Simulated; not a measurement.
We consider chalcopyrite AgAlSe2, described by rVV10 (plane waves, PAW).

Numerical settings: plane-wave cutoff 520 eV, 8×8×8 k mesh, Fermi–Dirac smearing 0.01 eV, no spin polarisation, scalar-relativistic PAW data made under PBE.

Shape and atoms are relaxed at each volume.

The direct gap at Γ against volume; x = 100 ln(V/25.477 Å³). One gap is withheld.

```tsv
V (Å³/atom)	x	gap (eV)
24.458	-4.08	?
24.967	-2.02	0.969
25.477	0.00	0.905
25.986	1.98	0.846
26.496	3.92	0.790
```

Fit a straight line to the rows shown, give the volume deformation potential and predict the withheld gap.

Means of the 4 rows: x̄ = 0.970, ȳ = 0.8775 eV. Σ(x − x̄)(y − ȳ) = -0.5902 and Σ(x − x̄)² = 19.604, so the slope is -0.0301 eV per unit of x, and dE_g/d ln V = -3.0 eV. At x = -4.08: 0.8775 + (-0.0301) × (-4.08 − (0.970)) = 1.030 eV. The run gives 1.037 eV, 0.007 eV above the line, as the curve bends the same way over all rows.

Measured, for comparison: band gap 2.55 eV (temperature not stated, no zero-point or thermal correction, direct or pseudo-direct at Γ; as tabulated in Ghosh et al. (2024), arXiv:2401.16805).

Spin–orbit coupling is not included.

Note: the volume lies 7 % above that of the published cell; the bulk modulus comes from volumes at which shape and atoms were relaxed.
